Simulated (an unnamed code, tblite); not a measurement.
# The cluster PtI2: spin states and exact exchange, part 2 of 3

Is the singlet the ground state of the cluster PtI2? Other spin states are computed and compared level by level.

unnamed code, Gaussian basis; as each input shows. The steps go on from the part before.

**17. Relaxing the quintet**

Contents of in.yaml:

```yaml
crystal:
  periodic: [false, false, false]
  atoms:
    - {symbol: Pt, position_ang: [-0.000290, 0.000140, 0.000020]}
    - {symbol: I, position_ang: [1.447150, 1.853070, 0.719260]}
    - {symbol: I, position_ang: [-1.446850, -1.853210, -0.719280]}
basis:
  gaussian: {orbitals: def2-TZVP}
magnetization: {spin_polarized: true, initial_magnetization: 4}
hamiltonian: {xc: r2scan, dispersion: d4}
scf: {lower_state_search: "off"}
output: {orbitals: {seedname: orbitals}}
relax: {f_tol: 0.02, max_steps: 100}
```

Launch:

```
dft run in.yaml --threads 4 --pin off --events-out ev --progress --plain --max-ram 3916MiB
```

The log of the run, cut to the lines that bear on the results:

```text
Functional definition: r2SCAN
  name "r2SCAN"
  cite "Furness, Kaplan, Ning, Perdew & Sun, J. Phys. Chem. Lett. 11, 8208 (2020) doi:10.1021/acs.jpclett.0c02405"
  cite "Furness, Kaplan, Ning, Perdew & Sun, J. Phys. Chem. Lett. 11, 9248 (2020) doi:10.1021/acs.jpclett.0c03077"
  parent r2scan
[...]
1130 factors; their error is unknown
[...]
WARN: the results are in doubt because the forces break the atoms' symmetry
[...]
Total energy: -19456.46669299 eV, -715.0119629005 hartree
Atom 0 at    -0.869791     0.606137     0.188142 Å, force     0.000003    -0.000002    -0.000001 eV/Å
Atom 1 at     1.638793     1.238741     0.504360 Å, force    -0.000158    -0.000199    -0.000077 eV/Å
Atom 2 at    -0.768992    -1.844878    -0.692502 Å, force     0.000155     0.000201     0.000078 eV/Å
Dipole moment:     0.239289    -0.166754    -0.051760 e Å
Checks for a lower state left out: stability, starts, cluster_reference, orbital_swaps, neighbouring_geometries, increment
```

Wall time 3 min (4 threads of Arm Neoverse V2, shared host).

Step by step:

| step | energy from step 1 (eV) | largest force component (eV/Å) |
| --- | --- | --- |
| 1 | 0.0000 | 2.6555 |
| 2 | -0.8043 | 0.6872 |
| 3 | -0.8907 | 0.2690 |
| 4 | -0.9095 | 0.0579 |
| 5 | -0.9106 | 0.0106 |
| 6 | -0.9118 | 0.0490 |
| 7 | -0.9276 | 0.1632 |
| 8 | -1.0346 | 0.3981 |
| 9 | -1.2471 | 0.5638 |
| 10 | -1.5518 | 0.5774 |
| 11 | -1.8159 | 0.4402 |
| 12 | -1.9748 | 0.1909 |
| 13 | -1.9854 | 0.1572 |
| 14 | -2.0036 | 0.0475 |
| 15 | -2.0038 | 0.0410 |
| 16 | -2.0040 | 0.0002 |

The force was under the threshold of 0.02 eV/Å already at step 5, but the program went on to step 16.

Distances of close pairs at the start and the end, largest changes first:

| bond | before (Å) | after (Å) | change (Å) |
| --- | --- | --- | --- |
| Pt1–I3 | 2.459 | 2.606 | +0.148 |
| Pt1–I2 | 2.459 | 2.606 | +0.148 |

**18. Quintet, first pass, PBE0-D4/def2-SVP**

Contents of in.yaml:

```yaml
crystal:
  periodic: [false, false, false]
  atoms:
    - {symbol: Pt, position_ang: [-0.869791, 0.606137, 0.188142]}
    - {symbol: I, position_ang: [1.638793, 1.238741, 0.504360]}
    - {symbol: I, position_ang: [-0.768992, -1.844878, -0.692502]}
basis:
  gaussian: {orbitals: def2-SVP, initial_orbitals: start.molden}
magnetization: {spin_polarized: true, initial_magnetization: 4}
hamiltonian: {xc: pbe0, dispersion: d4}
output: {orbitals: {seedname: orbitals}}
```

Launched as before.

The log of the run, cut to the lines that bear on the results:

```text
Functional definition: PBE0
  name "PBE0"
  cite "Adamo & Barone, J. Chem. Phys. 110, 6158 (1999) doi:10.1063/1.478522"
  cite "Perdew, Burke & Ernzerhof, Phys. Rev. Lett. 77, 3865 (1996) doi:10.1103/PhysRevLett.77.3865"
  parent pbe
[...]
994 factors; integrals over basis functions are off by at most 2.3e-4 eV
[...]
mean field -19447.78793171 eV, -714.6930243064 hartree, gradient 9.2e-6 eV, S^2 6.011566; 10 other end points of the search recorded, 0 dependent functions left out
reference -19447.78795581 eV, -714.6930251919 hartree; 36, 32 occupied and 48, 52 virtual orbitals, 994 factors
Total energy: -19447.91198407 eV, -714.6975831464 hartree
```

Wall time 10 s (4 threads of Arm Neoverse V2, shared host).

From the report: HOMO -4.96 eV, LUMO -5.60 eV (over both spins; with the spin held, an empty level of the minority spin lies below the top filled one); ⟨S²⟩ 6.012 (pure: 6.00); the next solution that the search met lies 0.006 eV higher.

**19. Quintet, GFN1-xTB**

Tight binding, by tblite at 300 K electronic temperature and without a spin-polarisation term:

```python
tblite.interface.Calculator('GFN1-xTB', numbers, positions, charge=0, uhf=4).singlepoint()
```

Energy -328.4610 eV.

**20. Quintet, GFN2-xTB**

Tight binding, by tblite at 300 K electronic temperature and without a spin-polarisation term:

```python
tblite.interface.Calculator('GFN2-xTB', numbers, positions, charge=0, uhf=4).singlepoint()
```

Energy -327.3711 eV.

**21. Quintet, PBE0-D4/def2-TZVP**

Changes to in.yaml since step 18:

```diff
@@ -7,5 +7,6 @@
 basis:
-  gaussian: {orbitals: def2-SVP, initial_orbitals: start.molden}
+  gaussian: {orbitals: def2-TZVP, initial_orbitals: start.molden}
 magnetization: {spin_polarized: true, initial_magnetization: 4}
 hamiltonian: {xc: pbe0, dispersion: d4}
+scf: {omitted_lower_state_checks: [starts]}
 output: {orbitals: {seedname: orbitals}}
```

The command is unchanged.

The log of the run, cut to the lines that bear on the results:

```text
Functional definition: PBE0
  name "PBE0"
  cite "Adamo & Barone, J. Chem. Phys. 110, 6158 (1999) doi:10.1063/1.478522"
  cite "Perdew, Burke & Ernzerhof, Phys. Rev. Lett. 77, 3865 (1996) doi:10.1103/PhysRevLett.77.3865"
  parent pbe
[...]
1336 factors; integrals over basis functions are off by at most 2.7e-4 eV
[...]
mean field -19448.68796259 eV, -714.7260998308 hartree, gradient 9.4e-6 eV, S^2 6.016686; 0 other end points of the search recorded, 0 dependent functions left out
reference -19448.68798692 eV, -714.7261007251 hartree; 36, 32 occupied and 104, 108 virtual orbitals, 1336 factors
Total energy: -19448.81201518 eV, -714.7306586796 hartree
Checks for a lower state left out: starts
```

It took 6.5 s on 4 threads of Arm Neoverse V2, shared host; peak memory 0.56 GiB.

Report: HOMO -5.01 eV, LUMO -5.56 eV (over both spins; with the spin held, an empty level of the minority spin lies below the top filled one); ⟨S²⟩ 6.017 (pure: 6.00).

**22. Quintet, PBE-D4/def2-TZVP**

Changes to in.yaml since step 21:

```diff
@@ -9,3 +9,3 @@
 magnetization: {spin_polarized: true, initial_magnetization: 4}
-hamiltonian: {xc: pbe0, dispersion: d4}
+hamiltonian: {xc: pbe, dispersion: d4}
 scf: {omitted_lower_state_checks: [starts]}
```

Launched as before.

The log of the run, cut to the lines that bear on the results:

```text
Functional definition: PBE
  name "PBE"
  cite "Perdew, Burke & Ernzerhof, Phys. Rev. Lett. 77, 3865 (1996) doi:10.1103/PhysRevLett.77.3865"
  parent pbe
[...]
1130 factors; their error is unknown
[...]
mean field -19449.33534237 eV, -714.7498905991 hartree, gradient 6.2e-6 eV, S^2 6.004646; 0 other end points of the search recorded, 0 dependent functions left out
reference -19449.33537503 eV, -714.7498917995 hartree; 36, 32 occupied and 104, 108 virtual orbitals, 1130 factors
Total energy: -19449.47836643 eV, -714.7551466363 hartree
Checks for a lower state left out: starts
```

It took 4.9 s on 4 threads of Arm Neoverse V2, shared host.

Report: HOMO -4.16 eV, LUMO -6.27 eV (over both spins; with the spin held, an empty level of the minority spin lies below the top filled one); ⟨S²⟩ 6.005 (pure: 6.00).

**23. Quintet, r2SCAN-D4/def2-TZVP**

Changes to in.yaml since step 22:

```diff
@@ -9,3 +9,3 @@
 magnetization: {spin_polarized: true, initial_magnetization: 4}
-hamiltonian: {xc: pbe, dispersion: d4}
+hamiltonian: {xc: r2scan, dispersion: d4}
 scf: {omitted_lower_state_checks: [starts]}
```

Launched as before.

The log of the run, cut to the lines that bear on the results:

```text
Functional definition: r2SCAN
  name "r2SCAN"
  cite "Furness, Kaplan, Ning, Perdew & Sun, J. Phys. Chem. Lett. 11, 8208 (2020) doi:10.1021/acs.jpclett.0c02405"
  cite "Furness, Kaplan, Ning, Perdew & Sun, J. Phys. Chem. Lett. 11, 9248 (2020) doi:10.1021/acs.jpclett.0c03077"
  parent r2scan
[...]
1130 factors; their error is unknown
[...]
mean field -19456.44044462 eV, -715.0109982908 hartree, gradient 6.4e-6 eV, S^2 6.012888; 0 other end points of the search recorded, 0 dependent functions left out
reference -19456.44045902 eV, -715.0109988199 hartree; 36, 32 occupied and 104, 108 virtual orbitals, 1130 factors
Total energy: -19456.46669299 eV, -715.0119629005 hartree
Checks for a lower state left out: starts
```

It took 12 s on 4 threads of Arm Neoverse V2, shared host.

From the report: HOMO -4.62 eV, LUMO -6.29 eV (over both spins; with the spin held, an empty level of the minority spin lies below the top filled one); ⟨S²⟩ 6.013 (pure: 6.00).

**24. Quintet, LDA/def2-TZVP**

Changes to in.yaml since step 23:

```diff
@@ -9,3 +9,3 @@
 magnetization: {spin_polarized: true, initial_magnetization: 4}
-hamiltonian: {xc: r2scan, dispersion: d4}
+hamiltonian: {xc: lda}
 scf: {omitted_lower_state_checks: [starts]}
```

The command is unchanged.

The log of the run, cut to the lines that bear on the results:

```text
Functional definition: SPW92
  name "SPW92"
  cite "Dirac, Proc. Camb. Phil. Soc. 26, 376 (1930) doi:10.1017/S0305004100016108"
  cite "Slater, Phys. Rev. 81, 385 (1951) doi:10.1103/PhysRev.81.385"
  cite "Perdew & Wang, Phys. Rev. B 45, 13244 (1992) doi:10.1103/PhysRevB.45.13244"
[...]
1130 factors; their error is unknown
[...]
mean field -19421.49602764 eV, -713.7268146531 hartree, gradient 2.1e-6 eV, S^2 6.002614; 0 other end points of the search recorded, 0 dependent functions left out
reference -19421.49605648 eV, -713.7268157130 hartree; 36, 32 occupied and 104, 108 virtual orbitals, 1130 factors
Total energy: -19421.49605648 eV, -713.7268157130 hartree
Checks for a lower state left out: starts
```

It took 1.5 s on 4 threads of Arm Neoverse V2, shared host.

Report: HOMO -4.32 eV, LUMO -6.53 eV (over both spins; with the spin held, an empty level of the minority spin lies below the top filled one); ⟨S²⟩ 6.003 (pure: 6.00).

**25. Quintet, B3LYP-D4/def2-TZVP**

Changes to in.yaml since step 24:

```diff
@@ -9,3 +9,3 @@
 magnetization: {spin_polarized: true, initial_magnetization: 4}
-hamiltonian: {xc: lda}
+hamiltonian: {xc: {name: B3LYP}, dispersion: d4}
 scf: {omitted_lower_state_checks: [starts]}
```

Same command.

The log of the run, cut to the lines that bear on the results:

```text
Functional definition: B3LYP
  name "B3LYP"
  cite "Stephens, Devlin, Chabalowski & Frisch, J. Phys. Chem. 98, 11623 (1994) doi:10.1021/j100096a001"
  cite "Becke, Phys. Rev. A 38, 3098 (1988) doi:10.1103/PhysRevA.38.3098"
  cite "Lee, Yang & Parr, Phys. Rev. B 37, 785 (1988) doi:10.1103/PhysRevB.37.785"
  cite "Vosko, Wilk & Nusair, Can. J. Phys. 58, 1200 (1980) doi:10.1139/p80-159"
[...]
1236 factors; their error is unknown
[...]
mean field -19454.55669523 eV, -714.9417717774 hartree, gradient 6.3e-6 eV, S^2 6.011019; 0 other end points of the search recorded, 0 dependent functions left out
reference -19454.55689999 eV, -714.9417793023 hartree; 36, 32 occupied and 104, 108 virtual orbitals, 1236 factors
Total energy: -19454.79786665 eV, -714.9506346636 hartree
Checks for a lower state left out: starts
```

It took 8 s on 4 threads of Arm Neoverse V2, shared host; peak memory 0.75 GiB.

From the report: HOMO -4.80 eV, LUMO -5.78 eV (over both spins; with the spin held, an empty level of the minority spin lies below the top filled one); ⟨S²⟩ 6.011 (pure: 6.00).

**26. Quintet, HSE06-D4/def2-TZVP**

Changes to in.yaml since step 25:

```diff
@@ -9,3 +9,3 @@
 magnetization: {spin_polarized: true, initial_magnetization: 4}
-hamiltonian: {xc: {name: B3LYP}, dispersion: d4}
+hamiltonian: {xc: hse06, dispersion: d4}
 scf: {omitted_lower_state_checks: [starts]}
```

Launched as before.

The log of the run, cut to the lines that bear on the results:

```text
Functional definition: HSE06
  name "HSE06"
  cite "Heyd, Scuseria & Ernzerhof, J. Chem. Phys. 118, 8207 (2003) doi:10.1063/1.1564060"
  cite "Krukau, Vydrov, Izmaylov & Scuseria, J. Chem. Phys. 125, 224106 (2006) doi:10.1063/1.2404663"
  cite "Heyd & Scuseria, J. Chem. Phys. 120, 7274 (2004) doi:10.1063/1.1668634"
  cite "Ernzerhof & Perdew, J. Chem. Phys. 109, 3313 (1998) doi:10.1063/1.476928"
[...]
1336 factors; integrals over basis functions are off by at most 2.7e-4 eV
69 factors; integrals over basis functions are off by at most 3.4e-6 eV
[...]
mean field -19448.62051372 eV, -714.7236211308 hartree, gradient 9.0e-6 eV, S^2 6.015763; 0 other end points of the search recorded, 0 dependent functions left out
reference -19448.62054618 eV, -714.7236223235 hartree; 36, 32 occupied and 104, 108 virtual orbitals, 1336 factors
Total energy: -19448.74222996 eV, -714.7280941201 hartree
Checks for a lower state left out: starts
```

Wall time 6 s (4 threads of Arm Neoverse V2, shared host); peak memory 0.58 GiB.

HOMO -4.65 eV, LUMO -5.92 eV (over both spins; with the spin held, an empty level of the minority spin lies below the top filled one); ⟨S²⟩ 6.016 (pure: 6.00).

**27. Quintet, r2SCAN0-D4/def2-TZVP**

Changes to in.yaml since step 26:

```diff
@@ -9,3 +9,3 @@
 magnetization: {spin_polarized: true, initial_magnetization: 4}
-hamiltonian: {xc: hse06, dispersion: d4}
+hamiltonian: {xc: {name: r2SCAN0}, dispersion: d4}
 scf: {omitted_lower_state_checks: [starts]}
```

Launched as before.

The log of the run, cut to the lines that bear on the results:

```text
Functional definition: r2SCAN0
  name "r2SCAN0"
  cite "Bursch, Neugebauer, Ehlert & Grimme, J. Chem. Phys. 156, 134105 (2022) doi:10.1063/5.0086040"
  cite "Furness, Kaplan, Ning, Perdew & Sun, J. Phys. Chem. Lett. 11, 8208 (2020) doi:10.1021/acs.jpclett.0c02405"
  cite "Furness, Kaplan, Ning, Perdew & Sun, J. Phys. Chem. Lett. 11, 9248 (2020) doi:10.1021/acs.jpclett.0c03077"
  parent r2scan
[...]
1336 factors; integrals over basis functions are off by at most 2.7e-4 eV
[...]
mean field -19452.88630421 eV, -714.8803860399 hartree, gradient 3.2e-6 eV, S^2 6.027318; 0 other end points of the search recorded, 0 dependent functions left out
reference -19452.88631550 eV, -714.8803864546 hartree; 36, 32 occupied and 104, 108 virtual orbitals, 1336 factors
Total energy: -19452.92234974 eV, -714.8817106887 hartree
Checks for a lower state left out: starts
```

Wall time 12 s (4 threads of Arm Neoverse V2, shared host); peak memory 0.63 GiB.

Report: HOMO -5.37 eV, LUMO -5.55 eV (over both spins; with the spin held, an empty level of the minority spin lies below the top filled one); ⟨S²⟩ 6.027 (pure: 6.00).

**28. Quintet, CAM-B3LYP-D4/def2-TZVP**

Changes to in.yaml since step 27:

```diff
@@ -9,3 +9,3 @@
 magnetization: {spin_polarized: true, initial_magnetization: 4}
-hamiltonian: {xc: {name: r2SCAN0}, dispersion: d4}
+hamiltonian: {xc: {name: CAM-B3LYP}, dispersion: d4}
 scf: {omitted_lower_state_checks: [starts]}
```

The command is unchanged.

The log of the run, cut to the lines that bear on the results:

```text
Functional definition: CAM-B3LYP
  name "CAM-B3LYP"
  cite "Yanai, Tew & Handy, Chem. Phys. Lett. 393, 51 (2004) doi:10.1016/j.cplett.2004.06.011"
  cite "Iikura, Tsuneda, Yanai & Hirao, J. Chem. Phys. 115, 3540 (2001) doi:10.1063/1.1383587"
  cite "Becke, Phys. Rev. A 38, 3098 (1988) doi:10.1103/PhysRevA.38.3098"
  cite "Lee, Yang & Parr, Phys. Rev. B 37, 785 (1988) doi:10.1103/PhysRevB.37.785"
[...]
1236 factors; their error is unknown
243 factors; integrals over basis functions are off by at most 1.4e-4 eV
[...]
mean field -19446.64088549 eV, -714.6508711351 hartree, gradient 4.2e-6 eV, S^2 6.024013; 0 other end points of the search recorded, 0 dependent functions left out
reference -19446.64098433 eV, -714.6508747673 hartree; 36, 32 occupied and 104, 108 virtual orbitals, 1236 factors
Total energy: -19446.77605227 eV, -714.6558384227 hartree
Checks for a lower state left out: starts
```

Wall time 11 s (4 threads of Arm Neoverse V2, shared host); peak memory 0.72 GiB.

HOMO -6.02 eV, LUMO -4.66 eV (over both spins); ⟨S²⟩ 6.024 (pure: 6.00).

**29. Quintet, MP2/def2-TZVP**

Changes to in.yaml since step 28:

```diff
@@ -9,3 +9,3 @@
 magnetization: {spin_polarized: true, initial_magnetization: 4}
-hamiltonian: {xc: {name: CAM-B3LYP}, dispersion: d4}
+correlation: {method: mp2}
 scf: {omitted_lower_state_checks: [starts]}
```

The command is unchanged.

The log of the run, cut to the lines that bear on the results:

```text
Functional definition: HF
  name "HF"
  cite "Fock, Z. Phys. 61, 126 (1930) doi:10.1007/BF01340294"
  parent pbe
[...]
1336 factors; integrals over basis functions are off by at most 2.7e-4 eV
[...]
mean field -19366.84465293 eV, -711.7184136763 hartree, gradient 2.0e-6 eV, S^2 6.032207; 0 other end points of the search recorded, 0 dependent functions left out
8 core orbitals not correlated: weight in the atoms' cores, before any rotation towards them, 1.000 or more for the frozen orbitals, at most 0.000 for the correlated occupied ones
reference -19366.84465293 eV, -711.7184136763 hartree; 28, 24 occupied and 104, 108 virtual orbitals, 1336 factors
second order -36.70217078 eV of doubles, -0.00000000 eV of singles
Total energy: -19403.54682370 eV, -713.0671935747 hartree
Checks for a lower state left out: starts
```

Run time: 7.5 s. Hardware: 4 threads of Arm Neoverse V2, shared host.

From the report: Hartree-Fock HOMO -7.04 eV, LUMO -2.62 eV (over both spins); ⟨S²⟩ 6.032 (pure: 6.00).

**30. Quintet, RPA/def2-TZVP**

Changes to in.yaml since step 29:

```diff
@@ -9,4 +9,4 @@
 magnetization: {spin_polarized: true, initial_magnetization: 4}
-correlation: {method: mp2}
+hamiltonian: {xc: pbe}
+correlation: {method: rpa}
 scf: {omitted_lower_state_checks: [starts]}
-output: {orbitals: {seedname: orbitals}}
```

Same command.

The log of the run, cut to the lines that bear on the results:

```text
Functional definition: PBE
  name "PBE"
  cite "Perdew, Burke & Ernzerhof, Phys. Rev. Lett. 77, 3865 (1996) doi:10.1103/PhysRevLett.77.3865"
  parent pbe
[...]
1336 factors; integrals over basis functions are off by at most 2.7e-4 eV
[...]
mean field -19449.33534202 eV, -714.7498905864 hartree, gradient 1.2e-6 eV, S^2 6.004646; 0 other end points of the search recorded, 0 dependent functions left out
8 core orbitals not correlated: weight in the atoms' cores, before any rotation towards them, 1.000 or more for the frozen orbitals, at most 0.000 for the correlated occupied ones
reference -19363.78994348 eV, -711.6061551747 hartree; 28, 24 occupied and 104, 108 virtual orbitals, 1336 factors
Total energy: -19413.43059241 eV, -713.4304153753 hartree
Checks for a lower state left out: starts
```

Run time: 5.5 s. Hardware: 4 threads of Arm Neoverse V2, shared host.

Report: ⟨S²⟩ 6.005 (pure: 6.00).

[end of part 2 of 3]
